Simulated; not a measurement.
# C2H7NS: inputs that go wrong

3 inputs were typed for C2H7NS. Each is run as it stands; the log then has to tell whether the result can be used.

Method: the settings change from run to run; program: unnamed code, Gaussian basis.

### 1 The relaxed structure

The geometry comes from an earlier relaxation with PBE0-D4 in a triple-zeta def2 set; it is a stationary point, not always the lowest conformer.

SMILES `CNCS`, 11 atoms, charge 0, spin multiplicity 1.

Atoms are counted from 1 here; the program's logs count them from 0.

Bond lengths: C1–N2 1.446 Å, C1–H5 1.091 Å, C1–H6 1.103 Å, C1–H7 1.093 Å, N2–C3 1.436 Å, N2–H8 1.012 Å, C3–S4 1.819 Å, C3–H9 1.093 Å, C3–H10 1.101 Å, S4–H11 1.341 Å. Angles: N2–C1–H5 109.5°, N2–C1–H6 114.1°, N2–C1–H7 109.5°, H5–C1–H6 108.3°, H5–C1–H7 107.6°, H6–C1–H7 107.7°, C1–N2–C3 113.1°, C1–N2–H8 111.3°, C3–N2–H8 109.7°, N2–C3–S4 108.1°, N2–C3–H9 108.4°, N2–C3–H10 114.7°, S4–C3–H9 109.5°, S4–C3–H10 108.3°, H9–C3–H10 107.8°, C3–S4–H11 96.6°.

### 2 Input 1

in.yaml reads:

```yaml
crystal:
  periodic: [true, true, true]
  atoms:
    - {symbol: C, position_ang: [-0.597197, 1.453274, 0.100683]}
    - {symbol: N, position_ang: [-0.449431, 0.091561, 0.564961]}
    - {symbol: C, position_ang: [0.590636, -0.626794, -0.117193]}
    - {symbol: S, position_ang: [0.750667, -2.262816, 0.661067]}
    - {symbol: H, position_ang: [-1.426107, 1.929227, 0.626954]}
    - {symbol: H, position_ang: [-0.779164, 1.541595, -0.983105]}
    - {symbol: H, position_ang: [0.309560, 2.018914, 0.331861]}
    - {symbol: H, position_ang: [-1.320851, -0.418090, 0.490913]}
    - {symbol: H, position_ang: [1.525865, -0.073435, -0.000546]}
    - {symbol: H, position_ang: [0.417519, -0.772754, -1.194528]}
    - {symbol: H, position_ang: [1.044002, -2.937783, -0.460366]}
basis:
  gaussian: {orbitals: "6-31G*"}
total_charge: 1
magnetization: {spin_polarized: true, initial_magnetization: 1}
hamiltonian: {xc: {name: wB97}}
output: {forces: true}
```

Command:

```bash
dft run in.yaml --threads 2 --pin off --events-out ev --progress --plain --max-ram 4352MiB
```

Output:

```text
Error: YAML parse error: error: line 2 column 3: crystal: missing field `lattice` (a structure is typed as `lattice` and `atoms`, a molecule's as `atoms` in Å alone, or read from a run's directory, `checkpoint`)
 --> <input>:2:3
  |
1 | crystal:
2 |   periodic: [true, true, true]
  |   ^ crystal: missing field `lattice` (a structure is typed as `lattice` and `atoms`, a molecule's as `atoms` in Å alone, or read from a run's directory, `checkpoint`)
3 |   atoms:
4 |     - {symbol: C, position_ang: [-0.597197, 1.453274, 0.100683]}
  |
```

It took 0.05 s on 2 threads of AMD EPYC 7B13, shared host.

Diagnosis: Refused before any calculation. The molecule is marked periodic without a cell. It also asks for charge 1 and multiplicity 2, another species or state than the molecule above. Fix: set periodic to false, or give a lattice, and set charge and spin to those of the species named.

### 3 Input 2

in.yaml reads:

```yaml
crystal:
  periodic: [false, false, false]
  atoms:
    - {symbol: C, position_ang: [-0.528161, 1.592127, 0.001583]}
    - {symbol: N, position_ang: [-0.481247, 0.160790, 0.475089]}
    - {symbol: C, position_ang: [0.590107, -0.642695, 0.009336]}
    - {symbol: S, position_ang: [0.681840, -2.248559, 0.544578]}
    - {symbol: H, position_ang: [-1.318824, 1.923569, 0.335446]}
    - {symbol: H, position_ang: [-0.911683, 1.540694, -1.090612]}
    - {symbol: H, position_ang: [0.225437, 2.019052, 0.279641]}
    - {symbol: H, position_ang: [-1.477494, -0.191925, 0.443887]}
    - {symbol: H, position_ang: [1.454415, 0.058075, -0.036800]}
    - {symbol: H, position_ang: [0.646004, -0.866640, -1.131844]}
    - {symbol: H, position_ang: [0.956372, -2.916931, -0.564845]}
basis:
  gaussian: {orbitals: def2-mTZVP}
hamiltonian: {xc: {name: B3LYP}, dispersion: d4}
relax: {f_tol: 0.001, max_steps: 1}
```

Same command.

Output:

```text
Functional definition: B3LYP
  name "B3LYP"
  cite "Stephens, Devlin, Chabalowski & Frisch, J. Phys. Chem. 98, 11623 (1994) doi:10.1021/j100096a001"
  cite "Becke, Phys. Rev. A 38, 3098 (1988) doi:10.1103/PhysRevA.38.3098"
  cite "Lee, Yang & Parr, Phys. Rev. B 37, 785 (1988) doi:10.1103/PhysRevB.37.785"
  cite "Vosko, Wilk & Nusair, Can. J. Phys. 58, 1200 (1980) doi:10.1139/p80-159"
  parameter a0 = 0.2
  parameter ax = 0.72
  parameter ac = 0.81
  exchange = (1 - a0 - ax)*slater_x + ax*b88_x + a0*exact_x
  correlation = (1 - ac)*vwn_rpa_c + ac*lyp_c
1009 factors; integrals over basis functions are off by at most 6.4e-4 eV
mean field evaluation 1: about -14502.0634 eV, gradient 6.7e1 eV
mean field evaluation 2: about -14481.2604 eV, gradient 1.1e2 eV
mean field evaluation 4: about -14511.9244 eV, gradient 7.1e0 eV
mean field evaluation 8: about -14512.0812 eV, gradient 4.3e-1 eV
mean field evaluation 16: about -14512.0817 eV, gradient 8.8e-5 eV
mean field -14512.08170414 eV, -533.3091659848 hartree, gradient 1.3e-5 eV, S^2 0.000000; 0 other end points of the search recorded, 0 dependent functions left out
the calculation of the forces begins
reference -14512.08196407 eV, -533.3091755371 hartree; 21, 21 occupied and 79, 79 virtual orbitals, 1009 factors
relax step   1: F+E_penalty+E_count = -14512.38676752 eV  Δ(F+E_penalty+E_count) = +0.000e0 eV  max|allowed force component| = 1.049e1 eV/Å  Δτ_max = 0.0000 Å  (28 SCF iters, accepted)
Error: geometry relaxation did not converge after 1 steps: max|allowed force component| = 1.05e1 eV/Å (threshold 1.0e-3). Raise `relax.max_steps` over both its present limit and 1, loosen `relax.f_tol`, or start from a geometry closer to equilibrium. Where this run's directory can be resumed (`checkpoint.write`), a resume goes on for up to `relax.max_steps` more
```

Run time: 2.1 s. Hardware: 2 threads of AMD EPYC 7B13, shared host.

Diagnosis: It stopped unconverged. The relaxation is allowed too few steps for its threshold. The start was also shaken off the relaxed geometry, so there is far to go. Cure: raise relax.max_steps.

### 4 Input 3

in.yaml reads:

```yaml
crystal:
  periodic: [false, false, false]
  atoms:
    - {symbol: C, position_ang: [-0.597197, 1.453274, 0.100683]}
    - {symbol: N, position_ang: [-0.449431, 0.091561, 0.564961]}
    - {symbol: C, position_ang: [0.590636, -0.626794, -0.117193]}
    - {symbol: S, position_ang: [0.750667, -2.262816, 0.661067]}
    - {symbol: H, position_ang: [-1.426107, 1.929227, 0.626954]}
    - {symbol: H, position_ang: [-0.779164, 1.541595, -0.983105]}
    - {symbol: H, position_ang: [0.309560, 2.018914, 0.331861]}
    - {symbol: H, position_ang: [-1.320851, -0.418090, 0.490913]}
    - {symbol: H, position_ang: [1.525865, -0.073435, -0.000546]}
    - {symbol: H, position_ang: [0.417519, -0.772754, -1.194528]}
    - {symbol: H, position_ang: [1.044002, -2.937783, -0.460366]}
basis:
  gaussian: {orbitals: ANO-RCC-VTZP, nuclear_model: gaussian}
magnetization: {spin_polarized: true, initial_magnetization: 2}
hamiltonian: {xc: {name: wB97M-V}, dispersion: rvv10}
output: {forces: true}
```

Same command.

Output:

```text
Error: invalid value for `hamiltonian.dispersion`: this functional's text states its nonlocal part
```

It took 0.05 s on 2 threads of AMD EPYC 7B13, shared host.

Diagnosis: The program refused the input. The dispersion term doesn't go with the functional. It also asks for charge 0 and multiplicity 3, another species or state than the molecule above. Cure: leave the dispersion key out, since this functional holds its own nonlocal correlation, and set charge and spin to those of the species named.

### 5 How the tries ended

```csv
input,level,ended,cause,time
1,wB97/6-31G*,refused,the molecule is marked periodic without a cell,0.05 s
2,B3LYP/def2-mTZVP,not converged,the relaxation is allowed too few steps for its threshold,2.1 s
3,wB97M-V/ANO-RCC-VTZP,refused,the dispersion term doesn't go with the functional,0.05 s
```

2 refused, 1 not converged. A refusal costs next to no computing time.
